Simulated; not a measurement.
Q: MgS (rock salt, Fm-3m) is relaxed with r²SCAN in a plane-wave PAW code. What lattice parameters of the conventional cell result?

A: a = 5.203 Å.

Q: Is it a metal or does it have a gap at this level?

A: A gap of 3.46 eV, indirect.

Measured, for comparison: a (Å) 5.188 [static lattice; 0 K; as given in Tamar Goldzak, Xiao Wang, Hong-Zhou Ye et al., The Journal of Chemical Physics (2022), arXiv:2208.04865] against 5.203. The calculation is for a static lattice.

Symmetry was held in the r²SCAN relaxation.

Potentials: the later of the program's two PAW sets.
